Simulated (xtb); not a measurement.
xtb input (GFN2-xTB):

```bash
xtb mol.xyz --gfn 2 --sp --chrg 0 --uhf 1
```
mol.xyz:
```
5

C      0.01091998     0.21658882     0.95978002
C     -0.00015083     0.23216616    -0.35161891
F      0.00546660    -0.79615711     1.78204925
F      0.00746909     1.34330003    -1.06320299
F     -0.02011512    -0.84631291    -1.12428700
```

Output:

```
-----------------------------------------------------------
     |                   =====================                   |
     |                           x T B                           |
     |                   =====================                   |
     |                         S. Grimme                         |
     |          Mulliken Center for Theoretical Chemistry        |
     |                    University of Bonn                     |
      -----------------------------------------------------------

   xtb is free software: you can redistribute it and/or modify it under
   the terms of the GNU Lesser General Public License as published by
   the Free Software Foundation, either version 3 of the License, or
   (at your option) any later version.

   xtb is distributed in the hope that it will be useful,
   but WITHOUT ANY WARRANTY; without even the implied warranty of
   MERCHANTABILITY or FITNESS FOR A PARTICULAR PURPOSE.  See the
   GNU Lesser General Public License for more details.

   Cite this work as:
   * C. Bannwarth, E. Caldeweyher, S. Ehlert, A. Hansen, P. Pracht,
     J. Seibert, S. Spicher, S. Grimme, WIREs Comput. Mol. Sci., 2020, 11,
     e01493. DOI: 10.1002/wcms.1493

   for GFN2-xTB:
   * C. Bannwarth, S. Ehlert and S. Grimme., J. Chem. Theory Comput., 2019,
     15, 1652-1671. DOI: 10.1021/acs.jctc.8b01176
   for GFN1-xTB:
   * S. Grimme, C. Bannwarth, P. Shushkov, J. Chem. Theory Comput., 2017,
     13, 1989-2009. DOI: 10.1021/acs.jctc.7b00118
   for GFN0-xTB:
   * P. Pracht, E. Caldeweyher, S. Ehlert, S. Grimme, ChemRxiv, 2019, preprint.
     DOI: 10.26434/chemrxiv.8326202.v1
   for GFN-FF:
   * S. Spicher and S. Grimme, Angew. Chem. Int. Ed., 2020, 59, 15665-15673.
     DOI: 10.1002/anie.202004239

   for ALPB and GBSA implicit solvation:
   * S. Ehlert, M. Stahn, S. Spicher, S. Grimme, J. Chem. Theory Comput.,
     2021, 17, 4250-4261. DOI: 10.1021/acs.jctc.1c00471

   for ddCOSMO and CPCM-X implicit solvation:
   * M. Stahn, S. Ehlert, S. Grimme, J. Phys. Chem. A,
     2023, XX, XXXX-XXXX. DOI: 10.1021/acs.jpca.3c04382

   for DFT-D4:
   * E. Caldeweyher, C. Bannwarth and S. Grimme, J. Chem. Phys., 2017,
     147, 034112. DOI: 10.1063/1.4993215
   * E. Caldeweyher, S. Ehlert, A. Hansen, H. Neugebauer, S. Spicher,
     C. Bannwarth and S. Grimme, J. Chem. Phys., 2019, 150, 154122.
     DOI: 10.1063/1.5090222
   * E. Caldeweyher, J.-M. Mewes, S. Ehlert and S. Grimme, Phys. Chem. Chem. Phys.
     2020, 22, 8499-8512. DOI: 10.1039/D0CP00502A

   for sTDA-xTB:
   * S. Grimme and C. Bannwarth, J. Chem. Phys., 2016, 145, 054103.
     DOI: 10.1063/1.4959605

   in the mass-spec context:
   * V. Asgeirsson, C. Bauer and S. Grimme, Chem. Sci., 2017, 8, 4879.
[...]
        19                          0.2843381               7.7372
        20                          0.6005542              16.3419
      -------------------------------------------------------------
                  HL-Gap            0.1668909 Eh            4.5413 eV
             Fermi-level           -0.3930064 Eh          -10.6942 eV

 SCC (total)                   0 d,  0 h,  0 min,  0.003 sec
 SCC setup                      ...        0 min,  0.000 sec (  2.911%)
 Dispersion                     ...        0 min,  0.000 sec (  0.915%)
 classical contributions        ...        0 min,  0.000 sec (  0.587%)
 integral evaluation            ...        0 min,  0.000 sec ( 13.662%)
 iterations                     ...        0 min,  0.002 sec ( 53.669%)
 molecular gradient             ...        0 min,  0.001 sec ( 23.529%)
 printout                       ...        0 min,  0.000 sec (  4.173%)

         :::::::::::::::::::::::::::::::::::::::::::::::::::::
         ::                     SUMMARY                     ::
         :::::::::::::::::::::::::::::::::::::::::::::::::::::
         :: total energy             -18.330753079516 Eh    ::
         :: gradient norm              0.021362676584 Eh/a0 ::
         :: HOMO-LUMO gap              4.541332424936 eV    ::
         ::.................................................::
         :: SCC energy               -18.425345716721 Eh    ::
         :: -> isotropic ES            0.022338508315 Eh    ::
         :: -> anisotropic ES          0.002785417458 Eh    ::
         :: -> anisotropic XC         -0.012539311041 Eh    ::
         :: -> dispersion             -0.001751959195 Eh    ::
         :: repulsion energy           0.094592637205 Eh    ::
         :: add. restraining           0.000000000000 Eh    ::
         :: total charge              -0.000000000000 e     ::
         :::::::::::::::::::::::::::::::::::::::::::::::::::::

           -------------------------------------------------
          |                Property Printout                |
           -------------------------------------------------

    * Orbital Energies and Occupations

         #    Occupation            Energy/Eh            Energy/eV
      -------------------------------------------------------------
         1        2.0000           -0.8934742             -24.3127
       ...           ...                  ...                  ...
         3        2.0000           -0.8792222             -23.9249
         4        2.0000           -0.7167691             -19.5043
         5        2.0000           -0.6530092             -17.7693
         6        2.0000           -0.6284510             -17.1010
         7        2.0000           -0.6226331             -16.9427
         8        2.0000           -0.6209405             -16.8967
         9        2.0000           -0.5886901             -16.0191
        10        2.0000           -0.5861277             -15.9493
        11        2.0000           -0.5565626             -15.1448
        12        2.0000           -0.5499194             -14.9641
        13        2.0000           -0.5465567             -14.8726
        14        2.0000           -0.4572343             -12.4420
        15        1.0000           -0.4272273             -11.6254 (HOMO)
        16                         -0.2603365              -7.0841 (LUMO)
Note: The following floating-point exceptions are signalling: IEEE_DENORMAL
normal termination of xtb
        17                         -0.0109064              -0.2968
        18                          0.0772121               2.1010
        19                          0.2843381               7.7372
        20                          0.6005542              16.3419
      -------------------------------------------------------------
                  HL-Gap            0.1668909 Eh            4.5413 eV
             Fermi-level           -0.3930064 Eh          -10.6942 eV

     #   Z          covCN         q      C6AA      α(0)
     1   6 C        1.771     0.076    29.327     8.755
     2   6 C        2.550     0.314    21.722     7.618
     3   9 F        0.786    -0.075    10.020     3.739
     4   9 F        0.789    -0.160    10.833     3.888
     5   9 F        0.788    -0.155    10.783     3.879

 Mol. C6AA /au·bohr⁶  :        384.990159
 Mol. C8AA /au·bohr⁸  :       8755.034846
 Mol. α(0) /au        :         27.878792

Wiberg/Mayer (AO) data.
largest (>0.10) Wiberg bond orders for each atom

 ---------------------------------------------------------------------------
     #   Z sym  total        # sym  WBO       # sym  WBO       # sym  WBO
 ---------------------------------------------------------------------------
     1   6 C    3.235 --     2 C    1.788     3 F    1.212     5 F    0.139
     2   6 C    3.834 --     1 C    1.788     4 F    0.997     5 F    0.965
     3   9 F    1.337 --     1 C    1.212
     4   9 F    1.159 --     2 C    0.997
     5   9 F    1.173 --     2 C    0.965     1 C    0.139
 ---------------------------------------------------------------------------

Topologies differ in total number of bonds
Writing topology from bond orders to xtbtopo.mol

molecular dipole:
                 x           y           z       tot (Debye)
 q only:        0.004       0.123       0.329
   full:        0.004       0.058       0.367       0.945
molecular quadrupole (traceless):
                xx          xy          yy          xz          yz          zz
 q only:        1.666      -0.020      -0.622      -0.012       0.951      -1.045
  q+dip:        3.090      -0.056      -2.521      -0.012       1.545      -0.569
   full:        3.261      -0.050      -1.901      -0.020       1.603      -1.360

           -------------------------------------------------
          | TOTAL ENERGY              -18.330753079516 Eh   |
          | GRADIENT NORM               0.021362676584 Eh/α |
          | HOMO-LUMO GAP               4.541332424936 eV   |
           -------------------------------------------------

------------------------------------------------------------------------
------------------------------------------------------------------------
 total:
 SCF:
```
